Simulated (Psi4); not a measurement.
# C3H6O (acetone) at HSE06/cc-pVDZ

Aim: the vertical ionisation energy of C3H6O (acetone) at HSE06/cc-pVDZ, from 2 runs. 

Program for the calculation: Psi4 1.11.

2 further runs of the same task are left out: 2 set aside as unsound or not needed.

**The experiment to reproduce.**

NIST CCCBDB quotes, for the gas: dipole moment 2.88 D.

The runs below are set against these values where they give the same quantity.

## 1. The structure to begin with

The species is C3H6O (10 atoms), meant as a singlet with charge 0. As SMILES, `CC(C)=O`. The shape is that of a PBE0-D4/def2-TZVP optimisation.

Bond lengths: C1–C2 1.506 Å, C2–C3 1.506 Å, C2–O4 1.206 Å, C1–H5 1.093 Å, C1–H6 1.094 Å, C1–H7 1.088 Å, C3–H8 1.094 Å, C3–H9 1.088 Å, C3–H10 1.093 Å. Some angles: C1–C2–C3 116.4°, C1–C2–O4 121.8°, C3–C2–O4 121.8°, C2–C1–H5 110.6°, C2–C1–H6 109.7°, C2–C1–H7 110.1°, C2–C3–H8 109.7°, C2–C3–H9 110.1°, C2–C3–H10 110.6°, H5–C1–H6 106.8°.

## 2. A single-point energy at HSE06/cc-pVDZ

input.json

```json
{
  "schema_name": "qcschema_input",
  "schema_version": 1,
  "molecule": {
    "schema_name": "qcschema_molecule",
    "schema_version": 2,
    "symbols": ["C", "C", "C", "O", "H", "H", "H", "H", "H", "H"],
    "geometry": [-1.4428059, 1.59436193, -1.14422917, 0.94108361, 0.08825021, -0.75702429, 0.99229519, -1.63688077, 1.50630069, 2.71175699, 0.25473508, -2.18093292, -3.09404858, 0.35243392, -1.15518958, -1.69791892, 2.91169001, 0.42896783, -1.33754815, 2.64448274, -2.90942234, -0.44200694, -3.11067817, 1.29181678, 2.84725035, -2.50502095, 1.69281666, 0.52175338, -0.593374, 3.22651839],
    "molecular_charge": 0,
    "molecular_multiplicity": 1,
    "fix_symmetry": "c1",
    "fix_com": true,
    "fix_orientation": true
  },
  "driver": "energy",
  "model": {
    "method": "hse06",
    "basis": "cc-pVDZ"
  },
  "keywords": {
    "puream": true,
    "e_convergence": 1e-09,
    "d_convergence": 1e-08,
    "scf_type": "pk",
    "dft_radial_points": 99,
    "dft_spherical_points": 590
  }
}
```

On the command line:

```console
$ psi4 --qcschema input.json -n 1 --memory 1600MB
```

stdout, shortened:

```text
[...]
  Running in c1 symmetry.
[...]
  Nuclear repulsion =  119.918713671535613
[...]
  Multiplicity = 1
[...]
  Nalpha       = 16
  Nbeta        = 16
[...]
    Number of basis functions: 86
[...]
   @RKS iter   1:  -192.64739897788533   -2.73207e-01   9.07659e-03 ADIIS/DIIS
[...]
   @RKS iter  11:  -192.95416503761493   -1.36993e-11   2.52289e-09 DIIS
[...]
    Orbital Energies [Eh]
    ---------------------
    Doubly Occupied:
       1A    -19.186708     2A    -10.304875     3A    -10.220831
       4A    -10.220805     5A     -1.054900     6A     -0.777909
       7A     -0.716561     8A     -0.532018     9A     -0.459678
      10A     -0.458585    11A     -0.449339    12A     -0.398547
      13A     -0.390999    14A     -0.374499    15A     -0.345453
      16A     -0.240898
[...]
  @RKS Final Energy:  -192.95416503761493
   => Energetics <=
    Nuclear Repulsion Energy =            119.9187136715356132
    One-Electron Energy =                -498.3942778379512788
    Two-Electron Energy =                 206.4405674204908792
    DFT Exchange-Correlation Energy =     -20.9191682916901307
    Empirical Dispersion Energy =           0.0000000000000000
    VV10 Nonlocal Energy =                  0.0000000000000000
    Total Energy =                       -192.9541650376149278
[...]
 Multipole Moments:
 ------------------------------------------------------------------------------------
     Multipole            Electronic (a.u.)      Nuclear  (a.u.)        Total (a.u.)
 ------------------------------------------------------------------------------------
 L = 1.  Multiply by 2.5417464519 to convert [e a0] to [Debye]
 Dipole X            :        -22.2772454           21.4349745           -0.8422710
 Dipole Y            :         -2.0908094            2.0118024           -0.0790070
 Dipole Z            :         17.9191699          -17.2416722            0.6774977
 Magnitude           :                                                    1.0838199
[...]
```

The result, in JSON:

```text
{
 "driver": "energy",
 "model": {
  "method": "hse06",
  "basis": "cc-pVDZ"
 },
 "success": true,
 "return_result": -192.95416503761493,
 "properties": {
  "calcinfo_nbasis": 86,
  "calcinfo_nmo": 86,
  "calcinfo_nalpha": 16,
  "calcinfo_nbeta": 16,
  "calcinfo_natom": 10,
  "nuclear_repulsion_energy": 119.91871367153561,
  "return_energy": -192.95416503761493,
  "scf_one_electron_energy": -498.3942778379513,
  "scf_two_electron_energy": 206.44056742049088,
  "scf_xc_energy": -20.91916829169013,
  "scf_dipole_moment": [-0.842270973459275, -0.079007018166104, 0.6774977093295398],
  "scf_total_energy": -192.95416503761493,
  "scf_iterations": 11
 }
}
```

Run time: 45 s. Hardware: 1 thread of Intel Xeon Platinum 8488C (Sapphire Rapids), shared host; peak memory 1.1 GiB.

## 3. The doublet cation

c3h6o.inp

```
memory 1600 mb

molecule system {
  1 2
  C
  C 1 R2
  C 2 R3 1 A3
  O 2 R4 1 A4 3 D4
  H 1 R5 2 A5 4 D5
  H 1 R6 5 A6 2 D6
  H 1 R7 5 A7 6 D7
  H 3 R8 2 A8 4 D8
  H 3 R9 8 A9 2 D9
  H 3 R10 9 A10 8 D10

  R2 = 1.506179
  R3 = 1.506189
  A3 = 116.35719
  R4 = 1.205609
  A4 = 121.81998
  D4 = -179.99153
  R5 = 1.093376
  A5 = 110.61036
  D5 = 126.77407
  R6 = 1.09418
  A6 = 106.7608
  D6 = -119.2902
  R7 = 1.088323
  A7 = 110.0755
  D7 = -118.78294
  R8 = 1.09417
  A8 = 109.69708
  D8 = -115.83878
  R9 = 1.088269
  A9 = 109.524
  D9 = -120.98692
  R10 = 1.093422
  A10 = 110.06509
  D10 = 117.08016
  symmetry c1
  no_reorient
  no_com
}

set basis cc-pVDZ
set reference uks
set puream true
set e_convergence 1e-09
set d_convergence 1e-08
set scf_type pk
set dft_radial_points 99
set dft_spherical_points 590
set maxiter 200

result, w = energy("hse06", return_wfn=True)
oeprop(w, "MAYER_INDICES", "WIBERG_LOWDIN_INDICES", "MULLIKEN_CHARGES", title="HSE06")
print_variables()
```

On the command line:

```console
$ psi4 -i c3h6o.inp -o c3h6o.out -n 1
```

c3h6o.out, shortened:

```text
[...]
  Running in c1 symmetry.
[...]
  Nuclear repulsion =  119.918717726116711
[...]
  Multiplicity = 2
[...]
  Nalpha       = 16
  Nbeta        = 15
[...]
    Number of basis functions: 86
[...]
   @UKS iter   1:  -192.41268984171384   -3.84977e-02   7.25199e-03 ADIIS/DIIS
[...]
   @UKS iter  14:  -192.60860534700228   -7.67386e-13   3.62880e-09 DIIS
[...]
   @S^2 Observed:                7.567379868E-01
[...]
  @UKS Final Energy:  -192.60860534700228
   => Energetics <=
    Nuclear Repulsion Energy =            119.9187177261167108
    One-Electron Energy =                -489.3759608867536031
    Two-Electron Energy =                 197.4654907158214314
    DFT Exchange-Correlation Energy =     -20.6168529021868281
    Empirical Dispersion Energy =           0.0000000000000000
    VV10 Nonlocal Energy =                  0.0000000000000000
    Total Energy =                       -192.6086053470022819
[...]
 Multipole Moments:
 ------------------------------------------------------------------------------------
     Multipole            Electronic (a.u.)      Nuclear  (a.u.)        Total (a.u.)
 ------------------------------------------------------------------------------------
 L = 1.  Multiply by 2.5417464519 to convert [e a0] to [Debye]
 Dipole X            :         -0.0000096           -0.0002012           -0.0002107
 Dipole Y            :          3.4947325           -4.3127197           -0.8179872
 Dipole Z            :          2.1686807           -2.6762952           -0.5076145
 Magnitude           :                                                    0.9626918
[...]
  Mulliken Charges: (a.u.)
   Center  Symbol    Alpha    Beta     Spin     Total
       1     C     3.08910  2.95364  0.13546 -0.04273
       2     C     2.94622  3.01755 -0.07133  0.03623
       3     C     3.08909  2.95362  0.13547 -0.04271
       4     O     4.32662  3.52919  0.79743  0.14420
       5     H     0.42433  0.42237  0.00196  0.15330
       6     H     0.42040  0.41970  0.00070  0.15989
       7     H     0.42976  0.43093 -0.00117  0.13931
       8     H     0.42043  0.41972  0.00071  0.15985
       9     H     0.42977  0.43094 -0.00117  0.13929
      10     H     0.42429  0.42234  0.00195  0.15337
[...]
```

It took 67 s on 1 thread of Intel Xeon Platinum 8488C (Sapphire Rapids), shared host; peak memory 1 GiB.

## 4. Results

At HSE06/cc-pVDZ:

| quantity | value |
| --- | --- |
| singlet C3H6O: total energy | -192.95417 Eh |
| singlet C3H6O: dipole moment | 2.75 D |
| singlet C3H6O: HOMO energy | -6.56 eV |
| singlet C3H6O: LUMO energy | -0.43 eV |
| singlet C3H6O: HOMO–LUMO gap | 6.12 eV |
| doublet cation: total energy | -192.60861 Eh |
| doublet cation: HOMO energy (highest over α and β) | -16.13 eV |
| doublet cation: LUMO energy (lowest over α and β) | -12.21 eV |
| doublet cation: ⟨S²⟩ | 0.757 |
| vertical ionisation energy (to the doublet cation) | 9.403 eV |

Removing an electron at fixed nuclei costs 9.40 eV (217 kcal/mol). The negative HOMO energy of the first species, 6.56 eV, lies 2.85 eV below that difference. At HSE06/cc-pVDZ: Experiment gives 2.88 D for the dipole moment (NIST CCCBDB), so the computed value is 0.13 D (4 %) too low. Mulliken charges (doublet cation) run from -0.04 on C1 to +0.16 on H6.
